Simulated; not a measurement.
**SiNH (singlet): one geometry, many settings at scale of all distances = 1.110**

Aim: run SiNH (singlet) at one geometry under a spread of methods and options, and see what each costs and gives.

Computed with an electronic-structure code, Gaussian basis. Level: the settings change from run to run.

15 further runs of the same task are left out: 4 for a known fault of the program, 7 that didn't finish, 4 set aside as unsound or not needed.

## 1. What is computed

The geometry derives from a PBE0/def2-TZVP stationary point (not a proven minimum). All distances are scaled together.

3 atoms, charge 0, spin multiplicity 1.

Atoms are counted from 1 here; the program's logs count them from 0.

Bond lengths: Si1–N2 1.728 Å, Si1–H3 1.651 Å. Angles: N2–Si1–H3 180.0°.

## 2. NEVPT4(SD)(6,4)/6-31G

File in.yaml:

```yaml
crystal:
  periodic: [false, false, false]
  atoms:
    - {symbol: Si, position_ang: [0.000000, 0.000000, 0.025820]}
    - {symbol: N, position_ang: [0.000000, 0.000000, -1.702378]}
    - {symbol: H, position_ang: [0.000000, 0.000000, 1.676558]}
basis:
  gaussian: {orbitals: 6-31G, fitting: {mean_field: def2-universal-jkfit}}
correlation: {method: fic_nevpt4_sd, electrons: valence, active_space: {window: {electrons: 6, orbitals: 4}}}
```

Run with:

```bash
dft run in.yaml --threads 1 --pin off --events-out ev --progress --plain --max-ram 2393MiB
```

Log:

```text
Functional definition: HF
  name "HF"
  cite "Fock, Z. Phys. 61, 126 (1930) doi:10.1007/BF01340294"
  parent pbe
  exchange = exact_x
  correlation = 0
223 factors; integrals over basis functions are off by at most 9.6e-2 eV
mean field evaluation 1: about -9344.7959 eV, gradient 5.0e1 eV
mean field evaluation 2: about -9322.3511 eV, gradient 9.7e1 eV
mean field evaluation 4: about -9352.3297 eV, gradient 8.8e-1 eV
mean field evaluation 8: about -9352.3403 eV, gradient 9.4e-7 eV
mean field evaluation 16: about -9322.3512 eV, gradient 9.7e1 eV
mean field -9352.34028088 eV, -343.6921660784 hartree, gradient 9.4e-7 eV, S^2 0.000000; 0 other end points of the search recorded, 0 dependent functions left out; unrestricted orbitals would lower it
reference -9352.34028088 eV, -343.6921660784 hartree; 11, 11 occupied and 13, 13 virtual orbitals, 223 factors
state -9353.68281194 eV, -343.7415031849 hartree
state -9353.68281194 eV, -343.7415031849 hartree; corrected -9359.03080961 eV, -343.9380384742 hartree
Total energy: -9359.03080961 eV, -343.9380384742 hartree
```

It took 0.69 s on 1 thread of Arm Neoverse V1, shared host.

From the report: 8 determinants; active occupations 2.00, 2.00, 1.80, 0.20.

## 3. MP2 on RHF/6-31G

File in.yaml:

```yaml
crystal:
  periodic: [false, false, false]
  atoms:
    - {symbol: Si, position_ang: [0.000000, 0.000000, 0.025820]}
    - {symbol: N, position_ang: [0.000000, 0.000000, -1.702378]}
    - {symbol: H, position_ang: [0.000000, 0.000000, 1.676558]}
basis:
  gaussian: {orbitals: 6-31G}
magnetization: {spin_polarized: false}
correlation: {method: mp2, electrons: outside_noble_gas}
scf: {lower_state_search: off}
```

The command is unchanged.

Log:

```text
Functional definition: HF
  name "HF"
  cite "Fock, Z. Phys. 61, 126 (1930) doi:10.1007/BF01340294"
  parent pbe
  exchange = exact_x
  correlation = 0
these checks for a lower state are left out or cut short: stability, starts, cluster_reference, orbital_swaps, neighbouring_geometries, increment
304 factors; integrals over basis functions are off by at most 1.7e-4 eV
mean field evaluation 1: about -9344.7949 eV, gradient 5.0e1 eV
mean field evaluation 2: about -9344.7965 eV, gradient 5.0e1 eV
mean field evaluation 4: about -9352.2479 eV, gradient 4.1e0 eV
mean field evaluation 8: about -9352.3397 eV, gradient 2.1e-1 eV
mean field -9352.34086158 eV, -343.6921874188 hartree, gradient 5.4e-6 eV, S^2 0.000000; 0 other end points of the search recorded, 0 dependent functions left out
6 core orbitals not correlated: weight in the atoms' cores, before any rotation towards them, 1.000 or more for the frozen orbitals, at most 0.000 for the correlated occupied ones
reference -9352.34086158 eV, -343.6921874188 hartree; 5, 5 occupied and 13, 13 virtual orbitals, 304 factors
second order -7.35401812 eV of doubles, -0.00000000 eV of singles
Total energy: -9359.69487970 eV, -343.9624426000 hartree
Checks for a lower state left out: stability, starts, cluster_reference, orbital_swaps, neighbouring_geometries, increment
```

It took 0.12 s on 1 thread of Arm Neoverse V1, shared host.

## 4. MRCISD+Q(relaxed)(2,6)/def2-SVP

File in.yaml:

```yaml
crystal:
  periodic: [false, false, false]
  atoms:
    - {symbol: Si, position_ang: [0.000000, 0.000000, 0.025820]}
    - {symbol: N, position_ang: [0.000000, 0.000000, -1.702378]}
    - {symbol: H, position_ang: [0.000000, 0.000000, 1.676558]}
basis:
  gaussian: {orbitals: def2-SVP}
correlation: {method: fic_mrcisd_q_relaxed, electrons: outside_noble_gas, active_space: {window: {electrons: 2, orbitals: 6}}}
```

Same command.

Log:

```text
Functional definition: HF
  name "HF"
  cite "Fock, Z. Phys. 61, 126 (1930) doi:10.1007/BF01340294"
  parent pbe
  exchange = exact_x
  correlation = 0
359 factors; integrals over basis functions are off by at most 1.1e-3 eV
mean field evaluation 1: about -9342.4905 eV, gradient 5.0e1 eV
mean field evaluation 2: about -9342.4910 eV, gradient 5.0e1 eV
mean field evaluation 4: about -9349.9902 eV, gradient 4.5e0 eV
mean field evaluation 8: about -9350.1131 eV, gradient 2.4e-1 eV
mean field evaluation 16: about -9344.7190 eV, gradient 2.5e-3 eV
mean field evaluation 32: about -9344.7190 eV, gradient 2.5e-3 eV
mean field -9350.11492355 eV, -343.6103857048 hartree, gradient 1.4e-6 eV, S^2 0.000000; 3 other end points of the search recorded, 0 dependent functions left out; unrestricted orbitals would lower it
reference -9350.11492355 eV, -343.6103857048 hartree; 11, 11 occupied and 26, 26 virtual orbitals, 359 factors
state -9351.41471317 eV, -343.6581520924 hartree
contracted CI cycle   1: correlation 0.00000000 eV, 0.0000000000 hartree, residual 2.18e1 eV
contracted CI cycle   2: correlation -5.98415085 eV, -0.2199134877 hartree, residual 5.97e0 eV
contracted CI cycle   3: correlation -6.56128600 eV, -0.2411228132 hartree, residual 3.04e0 eV
contracted CI cycle   4: correlation -6.71509389 eV, -0.2467751488 hartree, residual 1.73e0 eV
contracted CI cycle   5: correlation -6.77412408 eV, -0.2489444683 hartree, residual 9.51e-1 eV
contracted CI cycle   6: correlation -6.79072559 eV, -0.2495545625 hartree, residual 4.93e-1 eV
contracted CI cycle   7: correlation -6.79526462 eV, -0.2497213688 hartree, residual 2.50e-1 eV
contracted CI cycle   8: correlation -6.79641651 eV, -0.2497636998 hartree, residual 1.19e-1 eV
contracted CI cycle   9: correlation -6.79669661 eV, -0.2497739933 hartree, residual 5.83e-2 eV
contracted CI cycle  10: correlation -6.79676005 eV, -0.2497763247 hartree, residual 2.92e-2 eV
contracted CI cycle  11: correlation -6.79677467 eV, -0.2497768621 hartree, residual 1.40e-2 eV
contracted CI cycle  12: correlation -6.79677776 eV, -0.2497769757 hartree, residual 7.09e-3 eV
contracted CI cycle  13: correlation -6.79677861 eV, -0.2497770069 hartree, residual 3.98e-3 eV
contracted CI cycle  14: correlation -6.79677888 eV, -0.2497770167 hartree, residual 1.88e-3 eV
contracted CI cycle  15: correlation -6.79677894 eV, -0.2497770191 hartree, residual 8.75e-4 eV
state -9351.41471317 eV, -343.6581520924 hartree; corrected -9359.26774943 eV, -343.9467458521 hartree
Total energy: -9359.26774943 eV, -343.9467458521 hartree
```

Wall time 4.1 s (1 thread of Arm Neoverse V1, shared host).

From the report: 36 determinants; active occupations 1.81, 0.19, 0.00, 0.00, 0.00, 0.00.

## 5. CCSDT/6-31G*

File in.yaml:

```yaml
crystal:
  periodic: [false, false, false]
  atoms:
    - {symbol: Si, position_ang: [0.000000, 0.000000, 0.025820]}
    - {symbol: N, position_ang: [0.000000, 0.000000, -1.702378]}
    - {symbol: H, position_ang: [0.000000, 0.000000, 1.676558]}
basis:
  gaussian: {orbitals: "6-31G*"}
magnetization: {spin_polarized: false}
hamiltonian: {xc: {name: PBE}, pseudopotentials: {relativity: scalar}}
correlation: {method: ccsdt, electrons: all}
```

Launched as before.

Log:

```text
Functional definition: PBE
  name "PBE"
  cite "Perdew, Burke & Ernzerhof, Phys. Rev. Lett. 77, 3865 (1996) doi:10.1103/PhysRevLett.77.3865"
  parent pbe
  parameter kappa = 0.804
  parameter beta = 0.06672455060314922
  exchange = pbe_x(kappa = kappa, mu = beta*pi^2/3)
  correlation = pbe_c(beta = beta)
590 factors; integrals over basis functions are off by at most 1.6e-7 eV
mean field evaluation 1: about -9369.1870 eV, gradient 8.6e1 eV
mean field evaluation 2: about -9369.1854 eV, gradient 8.6e1 eV
mean field evaluation 4: about -9387.0705 eV, gradient 2.0e1 eV
mean field evaluation 8: about -9389.0098 eV, gradient 5.8e0 eV
mean field evaluation 16: about -9389.0928 eV, gradient 1.4e-4 eV
mean field evaluation 32: about -9339.8620 eV, gradient 3.9e1 eV
mean field -9389.09282033 eV, -345.0427969915 hartree, gradient 8.3e-6 eV, S^2 0.000000; 0 other end points of the search recorded, 0 dependent functions left out
reference -9368.27703054 eV, -344.2778308261 hartree; 11, 11 occupied and 25, 25 virtual orbitals, 590 factors
second order -10.66078951 eV of doubles, -0.66216629 eV of singles
cycle   1  -7.66756435 eV  change     3.6e0 eV  update   3.5e-1
cycle   2  -9.50492357 eV  change    -1.8e0 eV  update   3.7e-1
cycle   3  -9.82614504 eV  change   -3.2e-1 eV  update   5.8e-2
cycle   4  -10.16240518 eV  change   -3.4e-1 eV  update   3.1e-2
cycle   5  -10.17935650 eV  change   -1.7e-2 eV  update   1.3e-2
cycle   6  -10.19407645 eV  change   -1.5e-2 eV  update   8.0e-3
cycle   7  -10.20460612 eV  change   -1.1e-2 eV  update   3.2e-3
cycle   8  -10.21224646 eV  change   -7.6e-3 eV  update   2.2e-3
cycle   9  -10.21479229 eV  change   -2.5e-3 eV  update   6.3e-4
cycle  10  -10.21485070 eV  change   -5.8e-5 eV  update   2.8e-4
cycle  11  -10.21448297 eV  change    3.7e-4 eV  update   1.2e-4
cycle  12  -10.21469707 eV  change   -2.1e-4 eV  update   5.8e-5
cycle  13  -10.21452873 eV  change    1.7e-4 eV  update   2.9e-5
cycle  14  -10.21453175 eV  change   -3.0e-6 eV  update   1.5e-5
cycle  15  -10.21453907 eV  change   -7.3e-6 eV  update   9.1e-6
cycle  16  -10.21452531 eV  change    1.4e-5 eV  update   5.2e-6
cycle  17  -10.21452433 eV  change    9.8e-7 eV  update   2.1e-6
WARN: the results are in doubt because among natural orbitals full CI differs from the method by -0.136 eV
Total energy: -9378.49155487 eV, -344.6532076715 hartree
Relativity: scalar
In doubt: among natural orbitals full CI differs from the method by -0.136 eV
```

It took 10 s on 1 thread of Arm Neoverse V1, shared host.

From the report: correlation -10.2145 eV; T1 0.009; largest double amplitude 0.17. The orbitals are Kohn-Sham ones, so correlation energy and T1 don't compare with those on Hartree-Fock orbitals. The program marks this result as in doubt; its last lines say why.

## 6. The runs in one table


| level | correlated | functions | energy (eV) | from FCI (meV) | time |
| --- | --- | --- | --- | --- | --- |
| NEVPT4(SD)(6,4)/6-31G | valence | 24 | -9359.0308 |  | 0.69 s |
| MP2 on RHF/6-31G | outside noble gas | 24 | -9359.6949 | -191.9 | 0.12 s |
| MRCISD+Q(relaxed)(2,6)/def2-SVP | outside noble gas | 37 | -9359.2677 |  | 4.1 s |
| CCSDT/6-31G* (on PBE orbitals, relativity set) † | all | 36 | -9378.4916 |  | 10 s |

## 7. Results

| quantity | value |
| --- | --- |
| runs | 4 |
| quickest | MP2 on RHF/6-31G, 0.12 s |
| slowest | CCSDT/6-31G* (on PBE orbitals, relativity set) †, 10 s |

What this shows: Total energies in different bases, with other cores or another treatment of relativity can't be set against each other. CCSDT/6-31G* (on PBE orbitals, relativity set) † took 84 times as long as MP2 on RHF/6-31G; the jobs differ in more than the method.
